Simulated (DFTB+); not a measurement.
DFTB+ input (SCC-DFTB): The folder sk holds the Slater-Koster set scc that CP2K ships.

```
Geometry = xyzFormat {
10

H      0.02111205    -0.00143336     2.12185248
N      0.01112652    -0.00075541     1.11826362
C      0.00946073     1.12191629     0.33153769
C     -0.00287711    -1.12236327     0.33014438
C     -0.00584339     0.71143788    -0.97956154
C     -0.01365831    -0.71011385    -0.98044408
H      0.01917266     2.10750118     0.76352653
H     -0.00400481    -2.10853097     0.76090912
H     -0.01087228     1.35755136    -1.84125406
H     -0.02578477    -1.35506260    -1.84293812
}
Driver = GeometryOptimization {
  Optimizer = Rational {}
  MaxSteps = 500
  OutputPrefix = "geo_end"
  Convergence { GradElem = 1e-5 }
}
Hamiltonian = DFTB {
  SCC = Yes
  SCCTolerance = 1e-8
  MaxSCCIterations = 300
  Charge = 0
  SlaterKosterFiles = Type2FileNames {
    Prefix = "sk/"
    Separator = ""
    Suffix = ".spl"
    LowerCaseTypeName = Yes
  }
  MaxAngularMomentum {
    C = "p"
    H = "s"
    N = "p"
  }
  Filling = Fermi { Temperature [K] = 0 }
}
ParserOptions { ParserVersion = 14 }
```

Output:

```
|===============================================================================
|
|  DFTB+ development version
|
|  Copyright (C) 2006 - 2025  DFTB+ developers group
|
|===============================================================================
|
|  When publishing results obtained with DFTB+, please cite the following
|  reference:
|
|    Recent Developments in DFTB+, a Software Package for Efficient Atomistic
|    Quantum Mechanical Simulations, J. Phys. Chem. A 129, 5373−5390 (2025).
|    [https://doi.org/10.1021/acs.jpca.5c01146]
|
|  You should also cite additional publications crediting the parametrization
|  data you use. Please consult the documentation of the SK-files for the
|  references.
|
|===============================================================================

Reading input file 'dftb_in.hsd'
Parser version: 14

--------------------------------------------------------------------------------
Reading SK-files:
./sk/hh.spl
./sk/hn.spl
./sk/hc.spl
./sk/nn.spl
./sk/nc.spl
./sk/cc.spl
Done.

Processed input in HSD format written to 'dftb_pin.hsd'

Starting initialization...
--------------------------------------------------------------------------------
Mode:                        Geometry optimisation relaxation
Self consistent charges:     Yes
SCC-tolerance:                 0.100000E-07
Max. scc iterations:                    300
Shell resolved Hubbard:      No
Spin polarisation:           No
Nr. of up electrons:            13.000000
Nr. of down electrons:          13.000000
Periodic boundaries:         No
Electronic solver:           Relatively robust
Mixer:                       Broyden mixer
Mixing parameter:                  0.200000
Nr. of chrg. vec. in memory:            300
Max. SCC-cycles:                        300
Max. nr. of geometry steps:             500
Electronic temperature:              0.100000E-07 H      0.272114E-06 eV
Initial charges:             Set automatically (system chrg:   0.000E+00)
Included shells:             H:  s
                             N:  s, p
                             C:  s, p
Extra options:
                             Mulliken analysis
[...]

 Atomic gross charges (e)
 Atom           Charge
    1       0.17134603
    2      -0.00802033
    3      -0.09222572
    4      -0.09222572
    5      -0.13528922
    6      -0.13528921
    7       0.07381819
    8       0.07381819
    9       0.07203389
   10       0.07203389

Nr. of electrons (up):     26.00000000
Atom populations (up)
 Atom       Population
    1       0.82865397
    2       5.00802033
    3       4.09222572
    4       4.09222572
    5       4.13528922
    6       4.13528921
    7       0.92618181
    8       0.92618181
    9       0.92796611
   10       0.92796611

l-shell populations (up)
 Atom Sh.   l       Population
    1   1   0       0.82865397
    2   1   0       1.34691267
    2   2   1       3.66110766
    3   1   0       1.18924466
    3   2   1       2.90298107
    4   1   0       1.18924467
    4   2   1       2.90298105
    5   1   0       1.20951529
    5   2   1       2.92577393
    6   1   0       1.20951530
    6   2   1       2.92577391
    7   1   0       0.92618181
    8   1   0       0.92618181
    9   1   0       0.92796611
   10   1   0       0.92796611

Orbital populations (up)
 Atom Sh.   l   m       Population  Label
    1   1   0   0       0.82865397  s
    2   1   0   0       1.34691267  s
    2   2   1  -1       1.09013883  p_y
    2   2   1   0       1.04712104  p_z
    2   2   1   1       1.52384779  p_x
    3   1   0   0       1.18924466  s
    3   2   1  -1       0.86141497  p_y
    3   2   1   0       0.90864800  p_z
    3   2   1   1       1.13291809  p_x
    4   1   0   0       1.18924467  s
    4   2   1  -1       0.86151524  p_y
    4   2   1   0       0.90855583  p_z
    4   2   1   1       1.13290998  p_x
    5   1   0   0       1.20951529  s
    5   2   1  -1       0.91803667  p_y
    5   2   1   0       0.90266108  p_z
    5   2   1   1       1.10507618  p_x
    6   1   0   0       1.20951530  s
    6   2   1  -1       0.91804604  p_y
    6   2   1   0       0.90265245  p_z
    6   2   1   1       1.10507543  p_x
    7   1   0   0       0.92618181  s
    8   1   0   0       0.92618181  s
    9   1   0   0       0.92796611  s
   10   1   0   0       0.92796611  s

Fermi level:                        -0.0986849806 H           -2.6854 eV
Band energy:                       -10.9148859796 H         -297.0092 eV
TS:                                  0.0000000000 H            0.0000 eV
Band free energy (E-TS):           -10.9148859796 H         -297.0092 eV
Extrapolated E(0K):                -10.9148859796 H         -297.0092 eV
Input / Output electrons (q):     26.0000000000     26.0000000000

Energy H0:                         -11.5688893668 H         -314.8055 eV
Energy SCC:                          0.0109481409 H            0.2979 eV
Total Electronic energy:           -11.5579412259 H         -314.5076 eV
Repulsive energy:                    0.4487237993 H           12.2104 eV
Total energy:                      -11.1092174266 H         -302.2972 eV
Extrapolated to 0:                 -11.1092174266 H         -302.2972 eV
Total Mermin free energy:          -11.1092174266 H         -302.2972 eV
Force related energy:              -11.1092174266 H         -302.2972 eV

Non-constrained calculation

SCC converged

Full geometry written in geo_end.{xyz|gen}

Dipole moment:    0.00769956   -0.00052278    0.77387391 au
Dipole moment:    0.01957032   -0.00132878    1.96699144 Debye

Geometry converged
```
